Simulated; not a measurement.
# CH6Si (singlet): wB97M-V, B2PLYP, RKS PBE0 over a scan of the distance C1–H5 along a hydrogen transfer, cc-pVDZ, part 2 of 3

Gaussian basis; cc-pVDZ, all electrons in the functionals, frozen cores in the correlation of double hybrids and RPA.

## (11) B2PLYP, 1.013 Å

The input, in.yaml:

```yaml
crystal:
  periodic: [false, false, false]
  atoms:
    - {symbol: C, position_ang: [-2.113205, 0.038195, -0.000001]}
    - {symbol: H, position_ang: [-2.476410, 1.065495, -0.000001]}
    - {symbol: H, position_ang: [-2.476411, -0.475456, 0.889668]}
    - {symbol: H, position_ang: [-2.476410, -0.475456, -0.889669]}
    - {symbol: H, position_ang: [-1.100205, 0.038195, 0.000000]}
    - {symbol: Si, position_ang: [1.087795, 0.038195, 0.000000]}
    - {symbol: H, position_ang: [1.699975, -0.836090, 1.090013]}
    - {symbol: H, position_ang: [1.699976, -0.836089, -1.090012]}
basis:
  gaussian: {orbitals: cc-pVDZ}
magnetization: {spin_polarized: true, initial_magnetization: 0}
hamiltonian: {xc: {name: B2PLYP}}
correlation: {electrons: outside_noble_gas}
```

Launch:

```sh
> dft run in.yaml --threads 1 --pin off --events-out ev --progress --plain --max-ram 2393MiB
```

Output (excerpt; [...] marks lines left out):

```text
Functional definition: B2PLYP
  name "B2PLYP"
  cite "Grimme, J. Chem. Phys. 124, 034108 (2006) doi:10.1063/1.2148954"
  cite "Becke, Phys. Rev. A 38, 3098 (1988) doi:10.1103/PhysRevA.38.3098"
  cite "Lee, Yang & Parr, Phys. Rev. B 37, 785 (1988) doi:10.1103/PhysRevB.37.785"
[...]
572 factors; integrals over basis functions are off by at most 1.2e-3 eV
[...]
mean field -9002.42868794 eV, -330.8331522165 hartree, gradient 1.9e-6 eV, S^2 0.000000; 2 other end points of the search recorded, 0 dependent functions left out
6 core orbitals not correlated: weight in the atoms' cores, before any rotation towards them, 1.000 or more for the frozen orbitals, at most 0.000 for the correlated occupied ones
reference -9002.42884452 eV, -330.8331579707 hartree; 7, 7 occupied and 49, 49 virtual orbitals, 572 factors
second order -8.51338422 eV of doubles, -0.00000000 eV of singles
Total energy: -9004.72745826 eV, -330.9176304676 hartree
```

Run time: 5.5 s. Hardware: 1 thread of Arm Neoverse V2, shared host.

From the report: ⟨S²⟩ of the determinant 0.000 (pure singlet: 0.00).

## (12) B2PLYP, 1.090 Å

The input, in.yaml:

```yaml
crystal:
  periodic: [false, false, false]
  atoms:
    - {symbol: C, position_ang: [-2.114878, 0.038195, -0.000001]}
    - {symbol: H, position_ang: [-2.478084, 1.065495, -0.000001]}
    - {symbol: H, position_ang: [-2.478084, -0.475456, 0.889668]}
    - {symbol: H, position_ang: [-2.478084, -0.475456, -0.889669]}
    - {symbol: H, position_ang: [-1.025261, 0.038195, 0.000000]}
    - {symbol: Si, position_ang: [1.086122, 0.038195, 0.000000]}
    - {symbol: H, position_ang: [1.698302, -0.836090, 1.090013]}
    - {symbol: H, position_ang: [1.698302, -0.836089, -1.090012]}
basis:
  gaussian: {orbitals: cc-pVDZ}
magnetization: {spin_polarized: true, initial_magnetization: 0}
hamiltonian: {xc: {name: B2PLYP}}
correlation: {electrons: outside_noble_gas}
```

Same command.

Output (excerpt; [...] marks lines left out):

```text
Functional definition: B2PLYP
  name "B2PLYP"
  cite "Grimme, J. Chem. Phys. 124, 034108 (2006) doi:10.1063/1.2148954"
  cite "Becke, Phys. Rev. A 38, 3098 (1988) doi:10.1103/PhysRevA.38.3098"
  cite "Lee, Yang & Parr, Phys. Rev. B 37, 785 (1988) doi:10.1103/PhysRevB.37.785"
[...]
572 factors; integrals over basis functions are off by at most 1.4e-3 eV
[...]
mean field -9002.54011856 eV, -330.8372472163 hartree, gradient 2.9e-6 eV, S^2 0.000000; 2 other end points of the search recorded, 0 dependent functions left out
6 core orbitals not correlated: weight in the atoms' cores, before any rotation towards them, 1.000 or more for the frozen orbitals, at most 0.000 for the correlated occupied ones
reference -9002.54027525 eV, -330.8372529743 hartree; 7, 7 occupied and 49, 49 virtual orbitals, 572 factors
second order -8.59456352 eV of doubles, -0.00000000 eV of singles
Total energy: -9004.86080740 eV, -330.9225309580 hartree
```

Run time: 6 s. Hardware: 1 thread of Arm Neoverse V2, shared host.

From the report: ⟨S²⟩ of the determinant 0.000 (pure singlet: 0.00).

## (13) B2PLYP, 1.186 Å

The input, in.yaml:

```yaml
crystal:
  periodic: [false, false, false]
  atoms:
    - {symbol: C, position_ang: [-2.116983, 0.038195, -0.000001]}
    - {symbol: H, position_ang: [-2.480189, 1.065495, -0.000001]}
    - {symbol: H, position_ang: [-2.480189, -0.475456, 0.889668]}
    - {symbol: H, position_ang: [-2.480189, -0.475456, -0.889669]}
    - {symbol: H, position_ang: [-0.930983, 0.038195, 0.000000]}
    - {symbol: Si, position_ang: [1.084017, 0.038195, 0.000000]}
    - {symbol: H, position_ang: [1.696197, -0.836090, 1.090013]}
    - {symbol: H, position_ang: [1.696197, -0.836089, -1.090012]}
basis:
  gaussian: {orbitals: cc-pVDZ}
magnetization: {spin_polarized: true, initial_magnetization: 0}
hamiltonian: {xc: {name: B2PLYP}}
correlation: {electrons: outside_noble_gas}
```

Same command.

Output (excerpt; [...] marks lines left out):

```text
Functional definition: B2PLYP
  name "B2PLYP"
  cite "Grimme, J. Chem. Phys. 124, 034108 (2006) doi:10.1063/1.2148954"
  cite "Becke, Phys. Rev. A 38, 3098 (1988) doi:10.1103/PhysRevA.38.3098"
  cite "Lee, Yang & Parr, Phys. Rev. B 37, 785 (1988) doi:10.1103/PhysRevB.37.785"
[...]
573 factors; integrals over basis functions are off by at most 1.1e-3 eV
[...]
mean field -9002.39794901 eV, -330.8320225817 hartree, gradient 2.5e-6 eV, S^2 0.000000; 2 other end points of the search recorded, 0 dependent functions left out
6 core orbitals not correlated: weight in the atoms' cores, before any rotation towards them, 1.000 or more for the frozen orbitals, at most 0.000 for the correlated occupied ones
reference -9002.39810591 eV, -330.8320283476 hartree; 7, 7 occupied and 49, 49 virtual orbitals, 573 factors
second order -8.71046944 eV of doubles, -0.00000000 eV of singles
Total energy: -9004.74993266 eV, -330.9184563865 hartree
```

Wall time 5.5 s (1 thread of Arm Neoverse V2, shared host).

From the report: ⟨S²⟩ of the determinant 0.000 (pure singlet: 0.00).

From 1.090 Å: +0.111 eV.

## (14) B2PLYP, 1.281 Å

The input, in.yaml:

```yaml
crystal:
  periodic: [false, false, false]
  atoms:
    - {symbol: C, position_ang: [-2.119059, 0.038195, -0.000001]}
    - {symbol: H, position_ang: [-2.482264, 1.065495, -0.000001]}
    - {symbol: H, position_ang: [-2.482265, -0.475456, 0.889668]}
    - {symbol: H, position_ang: [-2.482264, -0.475456, -0.889669]}
    - {symbol: H, position_ang: [-0.838059, 0.038195, 0.000000]}
    - {symbol: Si, position_ang: [1.081941, 0.038195, 0.000000]}
    - {symbol: H, position_ang: [1.694121, -0.836090, 1.090013]}
    - {symbol: H, position_ang: [1.694122, -0.836089, -1.090012]}
basis:
  gaussian: {orbitals: cc-pVDZ}
magnetization: {spin_polarized: true, initial_magnetization: 0}
hamiltonian: {xc: {name: B2PLYP}}
correlation: {electrons: outside_noble_gas}
```

Same command.

Output (excerpt; [...] marks lines left out):

```text
Functional definition: B2PLYP
  name "B2PLYP"
  cite "Grimme, J. Chem. Phys. 124, 034108 (2006) doi:10.1063/1.2148954"
  cite "Becke, Phys. Rev. A 38, 3098 (1988) doi:10.1103/PhysRevA.38.3098"
  cite "Lee, Yang & Parr, Phys. Rev. B 37, 785 (1988) doi:10.1103/PhysRevB.37.785"
[...]
574 factors; integrals over basis functions are off by at most 1.3e-3 eV
[...]
mean field -9002.08760592 eV, -330.8206176834 hartree, gradient 2.1e-7 eV, S^2 0.023509; 3 other end points of the search recorded, 0 dependent functions left out
6 core orbitals not correlated: weight in the atoms' cores, before any rotation towards them, 1.000 or more for the frozen orbitals, at most 0.000 for the correlated occupied ones
reference -9002.08776306 eV, -330.8206234581 hartree; 7, 7 occupied and 49, 49 virtual orbitals, 574 factors
second order -8.82244604 eV of doubles, -0.00000000 eV of singles
Total energy: -9004.46982349 eV, -330.9081625643 hartree
```

Wall time 10 s (1 thread of Arm Neoverse V2, shared host).

From the report: ⟨S²⟩ of the determinant 0.024 (pure singlet: 0.00).

From 1.090 Å: +0.391 eV.

## (15) B2PLYP, 1.377 Å

The input, in.yaml:

```yaml
crystal:
  periodic: [false, false, false]
  atoms:
    - {symbol: C, position_ang: [-2.121156, 0.038195, -0.000001]}
    - {symbol: H, position_ang: [-2.484361, 1.065495, -0.000001]}
    - {symbol: H, position_ang: [-2.484362, -0.475456, 0.889668]}
    - {symbol: H, position_ang: [-2.484361, -0.475456, -0.889669]}
    - {symbol: H, position_ang: [-0.744156, 0.038195, 0.000000]}
    - {symbol: Si, position_ang: [1.079844, 0.038195, 0.000000]}
    - {symbol: H, position_ang: [1.692024, -0.836090, 1.090013]}
    - {symbol: H, position_ang: [1.692025, -0.836089, -1.090012]}
basis:
  gaussian: {orbitals: cc-pVDZ}
magnetization: {spin_polarized: true, initial_magnetization: 0}
hamiltonian: {xc: {name: B2PLYP}}
correlation: {electrons: outside_noble_gas}
```

Launched as before.

Output (excerpt; [...] marks lines left out):

```text
Functional definition: B2PLYP
  name "B2PLYP"
  cite "Grimme, J. Chem. Phys. 124, 034108 (2006) doi:10.1063/1.2148954"
  cite "Becke, Phys. Rev. A 38, 3098 (1988) doi:10.1103/PhysRevA.38.3098"
  cite "Lee, Yang & Parr, Phys. Rev. B 37, 785 (1988) doi:10.1103/PhysRevB.37.785"
[...]
577 factors; integrals over basis functions are off by at most 1.3e-3 eV
[...]
mean field -9001.70992185 eV, -330.8067380498 hartree, gradient 2.3e-6 eV, S^2 0.185667; 3 other end points of the search recorded, 0 dependent functions left out
6 core orbitals not correlated: weight in the atoms' cores, before any rotation towards them, 1.000 or more for the frozen orbitals, at most 0.000 for the correlated occupied ones
reference -9001.71007887 eV, -330.8067438204 hartree; 7, 7 occupied and 49, 49 virtual orbitals, 577 factors
second order -8.80204931 eV of doubles, -0.00000000 eV of singles
Total energy: -9004.08663219 eV, -330.8940805438 hartree
```

Wall time 6 s (1 thread of Arm Neoverse V2, shared host).

From the report: ⟨S²⟩ of the determinant 0.186 (pure singlet: 0.00).

From 1.090 Å: +0.774 eV.

## (16) B2PLYP, 1.473 Å

The input, in.yaml:

```yaml
crystal:
  periodic: [false, false, false]
  atoms:
    - {symbol: C, position_ang: [-2.123253, 0.038195, -0.000001]}
    - {symbol: H, position_ang: [-2.486458, 1.065495, -0.000001]}
    - {symbol: H, position_ang: [-2.486459, -0.475456, 0.889668]}
    - {symbol: H, position_ang: [-2.486458, -0.475456, -0.889669]}
    - {symbol: H, position_ang: [-0.650253, 0.038195, 0.000000]}
    - {symbol: Si, position_ang: [1.077747, 0.038195, 0.000000]}
    - {symbol: H, position_ang: [1.689927, -0.836090, 1.090013]}
    - {symbol: H, position_ang: [1.689928, -0.836089, -1.090012]}
basis:
  gaussian: {orbitals: cc-pVDZ}
magnetization: {spin_polarized: true, initial_magnetization: 0}
hamiltonian: {xc: {name: B2PLYP}}
correlation: {electrons: outside_noble_gas}
```

Same command.

Output (excerpt; [...] marks lines left out):

```text
Functional definition: B2PLYP
  name "B2PLYP"
  cite "Grimme, J. Chem. Phys. 124, 034108 (2006) doi:10.1063/1.2148954"
  cite "Becke, Phys. Rev. A 38, 3098 (1988) doi:10.1103/PhysRevA.38.3098"
  cite "Lee, Yang & Parr, Phys. Rev. B 37, 785 (1988) doi:10.1103/PhysRevB.37.785"
[...]
577 factors; integrals over basis functions are off by at most 1.2e-3 eV
[...]
mean field -9001.36739641 eV, -330.7941504722 hartree, gradient 7.6e-6 eV, S^2 0.423253; 4 other end points of the search recorded, 0 dependent functions left out
6 core orbitals not correlated: weight in the atoms' cores, before any rotation towards them, 1.000 or more for the frozen orbitals, at most 0.000 for the correlated occupied ones
reference -9001.36755324 eV, -330.7941562355 hartree; 7, 7 occupied and 49, 49 virtual orbitals, 577 factors
second order -8.63661444 eV of doubles, -0.00000000 eV of singles
Total energy: -9003.69943914 eV, -330.8798514616 hartree
```

It took 7 s on 1 thread of Arm Neoverse V2, shared host.

From the report: ⟨S²⟩ of the determinant 0.423 (pure singlet: 0.00).

From 1.090 Å: +1.161 eV.

## (17) B2PLYP, 1.569 Å

The input, in.yaml:

```yaml
crystal:
  periodic: [false, false, false]
  atoms:
    - {symbol: C, position_ang: [-2.125350, 0.038195, -0.000001]}
    - {symbol: H, position_ang: [-2.488555, 1.065495, -0.000001]}
    - {symbol: H, position_ang: [-2.488556, -0.475456, 0.889668]}
    - {symbol: H, position_ang: [-2.488555, -0.475456, -0.889669]}
    - {symbol: H, position_ang: [-0.556350, 0.038195, 0.000000]}
    - {symbol: Si, position_ang: [1.075650, 0.038195, 0.000000]}
    - {symbol: H, position_ang: [1.687830, -0.836090, 1.090013]}
    - {symbol: H, position_ang: [1.687831, -0.836089, -1.090012]}
basis:
  gaussian: {orbitals: cc-pVDZ}
magnetization: {spin_polarized: true, initial_magnetization: 0}
hamiltonian: {xc: {name: B2PLYP}}
correlation: {electrons: outside_noble_gas}
```

Launched as before.

Output (excerpt; [...] marks lines left out):

```text
Functional definition: B2PLYP
  name "B2PLYP"
  cite "Grimme, J. Chem. Phys. 124, 034108 (2006) doi:10.1063/1.2148954"
  cite "Becke, Phys. Rev. A 38, 3098 (1988) doi:10.1103/PhysRevA.38.3098"
  cite "Lee, Yang & Parr, Phys. Rev. B 37, 785 (1988) doi:10.1103/PhysRevB.37.785"
[...]
575 factors; integrals over basis functions are off by at most 1.3e-3 eV
[...]
mean field -9001.12942479 eV, -330.7854051764 hartree, gradient 1.8e-6 eV, S^2 0.642451; 3 other end points of the search recorded, 0 dependent functions left out
6 core orbitals not correlated: weight in the atoms' cores, before any rotation towards them, 1.000 or more for the frozen orbitals, at most 0.000 for the correlated occupied ones
reference -9001.12958159 eV, -330.7854109385 hartree; 7, 7 occupied and 49, 49 virtual orbitals, 575 factors
second order -8.37817396 eV of doubles, -0.00000000 eV of singles
Total energy: -9003.39168855 eV, -330.8685418363 hartree
```

Run time: 7.5 s. Hardware: 1 thread of Arm Neoverse V2, shared host.

From the report: ⟨S²⟩ of the determinant 0.642 (pure singlet: 0.00). The determinant is far from a pure spin state, so its energy mixes those of several spin states (harmless only where they are near-degenerate, as at dissociation).

From 1.090 Å: +1.469 eV.

## (18) B2PLYP, 1.665 Å

The input, in.yaml:

```yaml
crystal:
  periodic: [false, false, false]
  atoms:
    - {symbol: C, position_ang: [-2.127446, 0.038195, -0.000001]}
    - {symbol: H, position_ang: [-2.490652, 1.065495, -0.000001]}
    - {symbol: H, position_ang: [-2.490652, -0.475456, 0.889668]}
    - {symbol: H, position_ang: [-2.490652, -0.475456, -0.889669]}
    - {symbol: H, position_ang: [-0.462446, 0.038195, 0.000000]}
    - {symbol: Si, position_ang: [1.073554, 0.038195, 0.000000]}
    - {symbol: H, position_ang: [1.685734, -0.836090, 1.090013]}
    - {symbol: H, position_ang: [1.685734, -0.836089, -1.090012]}
basis:
  gaussian: {orbitals: cc-pVDZ}
magnetization: {spin_polarized: true, initial_magnetization: 0}
hamiltonian: {xc: {name: B2PLYP}}
correlation: {electrons: outside_noble_gas}
```

Same command.

Output (excerpt; [...] marks lines left out):

```text
Functional definition: B2PLYP
  name "B2PLYP"
  cite "Grimme, J. Chem. Phys. 124, 034108 (2006) doi:10.1063/1.2148954"
  cite "Becke, Phys. Rev. A 38, 3098 (1988) doi:10.1103/PhysRevA.38.3098"
  cite "Lee, Yang & Parr, Phys. Rev. B 37, 785 (1988) doi:10.1103/PhysRevB.37.785"
[...]
577 factors; integrals over basis functions are off by at most 1.2e-3 eV
[...]
mean field -9000.98025821 eV, -330.7799234057 hartree, gradient 1.7e-6 eV, S^2 0.789167; 5 other end points of the search recorded, 0 dependent functions left out
6 core orbitals not correlated: weight in the atoms' cores, before any rotation towards them, 1.000 or more for the frozen orbitals, at most 0.000 for the correlated occupied ones
reference -9000.98041476 eV, -330.7799291588 hartree; 7, 7 occupied and 49, 49 virtual orbitals, 577 factors
second order -8.12876459 eV of doubles, -0.00000000 eV of singles
Total energy: -9003.17518120 eV, -330.8605853377 hartree
```

Wall time 8 s (1 thread of Arm Neoverse V2, shared host).

From the report: ⟨S²⟩ of the determinant 0.789 (pure singlet: 0.00). The determinant is far from a pure spin state, so its energy mixes those of several spin states (harmless only where they are near-degenerate, as at dissociation).

From 1.090 Å: +1.686 eV.

## (19) B2PLYP, 1.761 Å

The input, in.yaml:

```yaml
crystal:
  periodic: [false, false, false]
  atoms:
    - {symbol: C, position_ang: [-2.129543, 0.038195, -0.000001]}
    - {symbol: H, position_ang: [-2.492749, 1.065495, -0.000001]}
    - {symbol: H, position_ang: [-2.492749, -0.475456, 0.889668]}
    - {symbol: H, position_ang: [-2.492749, -0.475456, -0.889669]}
    - {symbol: H, position_ang: [-0.368543, 0.038195, 0.000000]}
    - {symbol: Si, position_ang: [1.071457, 0.038195, 0.000000]}
    - {symbol: H, position_ang: [1.683637, -0.836090, 1.090013]}
    - {symbol: H, position_ang: [1.683637, -0.836089, -1.090012]}
basis:
  gaussian: {orbitals: cc-pVDZ}
magnetization: {spin_polarized: true, initial_magnetization: 0}
hamiltonian: {xc: {name: B2PLYP}}
correlation: {electrons: outside_noble_gas}
```

The command is unchanged.

Output (excerpt; [...] marks lines left out):

```text
Functional definition: B2PLYP
  name "B2PLYP"
  cite "Grimme, J. Chem. Phys. 124, 034108 (2006) doi:10.1063/1.2148954"
  cite "Becke, Phys. Rev. A 38, 3098 (1988) doi:10.1103/PhysRevA.38.3098"
  cite "Lee, Yang & Parr, Phys. Rev. B 37, 785 (1988) doi:10.1103/PhysRevB.37.785"
[...]
574 factors; integrals over basis functions are off by at most 1.3e-3 eV
[...]
mean field -9000.83058691 eV, -330.7744230867 hartree, gradient 3.4e-6 eV, S^2 0.874458; 5 other end points of the search recorded, 0 dependent functions left out
6 core orbitals not correlated: weight in the atoms' cores, before any rotation towards them, 1.000 or more for the frozen orbitals, at most 0.000 for the correlated occupied ones
reference -9000.83074306 eV, -330.7744288254 hartree; 7, 7 occupied and 49, 49 virtual orbitals, 574 factors
second order -7.93177785 eV of doubles, -0.00000000 eV of singles
Total energy: -9002.97232308 eV, -330.8531304394 hartree
```

It took 7.5 s on 1 thread of Arm Neoverse V2, shared host.

From the report: ⟨S²⟩ of the determinant 0.874 (pure singlet: 0.00). The determinant is far from a pure spin state, so its energy mixes those of several spin states (harmless only where they are near-degenerate, as at dissociation).

From 1.090 Å: +1.888 eV.

## (20) RKS PBE0, 1.013 Å

The input, in.yaml:

```yaml
crystal:
  periodic: [false, false, false]
  atoms:
    - {symbol: C, position_ang: [-2.113205, 0.038195, -0.000001]}
    - {symbol: H, position_ang: [-2.476410, 1.065495, -0.000001]}
    - {symbol: H, position_ang: [-2.476411, -0.475456, 0.889668]}
    - {symbol: H, position_ang: [-2.476410, -0.475456, -0.889669]}
    - {symbol: H, position_ang: [-1.100205, 0.038195, 0.000000]}
    - {symbol: Si, position_ang: [1.087795, 0.038195, 0.000000]}
    - {symbol: H, position_ang: [1.699975, -0.836090, 1.090013]}
    - {symbol: H, position_ang: [1.699976, -0.836089, -1.090012]}
basis:
  gaussian: {orbitals: cc-pVDZ}
hamiltonian: {xc: {name: PBE0}}
```

Same command.

Output (excerpt; [...] marks lines left out):

```text
Functional definition: PBE0
  name "PBE0"
  cite "Adamo & Barone, J. Chem. Phys. 110, 6158 (1999) doi:10.1063/1.478522"
  cite "Perdew, Burke & Ernzerhof, Phys. Rev. Lett. 77, 3865 (1996) doi:10.1103/PhysRevLett.77.3865"
  parent pbe
[...]
572 factors; integrals over basis functions are off by at most 1.2e-3 eV
[...]
mean field -9004.87422883 eV, -330.9230241864 hartree, gradient 1.8e-5 eV, S^2 0.000000; 0 other end points of the search recorded, 0 dependent functions left out
reference -9004.87425606 eV, -330.9230251874 hartree; 13, 13 occupied and 49, 49 virtual orbitals, 572 factors
Total energy: -9004.87425606 eV, -330.9230251874 hartree
```

Wall time 1.1 s (1 thread of Arm Neoverse V2, shared host).

## (21) RKS PBE0, 1.090 Å

The input, in.yaml:

```yaml
crystal:
  periodic: [false, false, false]
  atoms:
    - {symbol: C, position_ang: [-2.114878, 0.038195, -0.000001]}
    - {symbol: H, position_ang: [-2.478084, 1.065495, -0.000001]}
    - {symbol: H, position_ang: [-2.478084, -0.475456, 0.889668]}
    - {symbol: H, position_ang: [-2.478084, -0.475456, -0.889669]}
    - {symbol: H, position_ang: [-1.025261, 0.038195, 0.000000]}
    - {symbol: Si, position_ang: [1.086122, 0.038195, 0.000000]}
    - {symbol: H, position_ang: [1.698302, -0.836090, 1.090013]}
    - {symbol: H, position_ang: [1.698302, -0.836089, -1.090012]}
basis:
  gaussian: {orbitals: cc-pVDZ}
hamiltonian: {xc: {name: PBE0}}
```

The command is unchanged.

Output (excerpt; [...] marks lines left out):

```text
Functional definition: PBE0
  name "PBE0"
  cite "Adamo & Barone, J. Chem. Phys. 110, 6158 (1999) doi:10.1063/1.478522"
  cite "Perdew, Burke & Ernzerhof, Phys. Rev. Lett. 77, 3865 (1996) doi:10.1103/PhysRevLett.77.3865"
  parent pbe
[...]
572 factors; integrals over basis functions are off by at most 1.4e-3 eV
[...]
mean field -9005.02296885 eV, -330.9284902814 hartree, gradient 1.9e-5 eV, S^2 0.000000; 0 other end points of the search recorded, 0 dependent functions left out
reference -9005.02299607 eV, -330.9284912818 hartree; 13, 13 occupied and 49, 49 virtual orbitals, 572 factors
Total energy: -9005.02299607 eV, -330.9284912818 hartree
```

Run time: 1.1 s. Hardware: 1 thread of Arm Neoverse V2, shared host.

## (22) RKS PBE0, 1.186 Å

The input, in.yaml:

```yaml
crystal:
  periodic: [false, false, false]
  atoms:
    - {symbol: C, position_ang: [-2.116983, 0.038195, -0.000001]}
    - {symbol: H, position_ang: [-2.480189, 1.065495, -0.000001]}
    - {symbol: H, position_ang: [-2.480189, -0.475456, 0.889668]}
    - {symbol: H, position_ang: [-2.480189, -0.475456, -0.889669]}
    - {symbol: H, position_ang: [-0.930983, 0.038195, 0.000000]}
    - {symbol: Si, position_ang: [1.084017, 0.038195, 0.000000]}
    - {symbol: H, position_ang: [1.696197, -0.836090, 1.090013]}
    - {symbol: H, position_ang: [1.696197, -0.836089, -1.090012]}
basis:
  gaussian: {orbitals: cc-pVDZ}
hamiltonian: {xc: {name: PBE0}}
```

Launched as before.

Output (excerpt; [...] marks lines left out):

```text
Functional definition: PBE0
  name "PBE0"
  cite "Adamo & Barone, J. Chem. Phys. 110, 6158 (1999) doi:10.1063/1.478522"
  cite "Perdew, Burke & Ernzerhof, Phys. Rev. Lett. 77, 3865 (1996) doi:10.1103/PhysRevLett.77.3865"
  parent pbe
[...]
573 factors; integrals over basis functions are off by at most 1.1e-3 eV
[...]
mean field -9004.93297132 eV, -330.9251829332 hartree, gradient 2.4e-5 eV, S^2 0.000000; 0 other end points of the search recorded, 0 dependent functions left out
reference -9004.93299853 eV, -330.9251839330 hartree; 13, 13 occupied and 49, 49 virtual orbitals, 573 factors
Total energy: -9004.93299853 eV, -330.9251839330 hartree
```

It took 1.1 s on 1 thread of Arm Neoverse V2, shared host.

From 1.090 Å: +0.090 eV.

(Continued in part 3 of 3.)
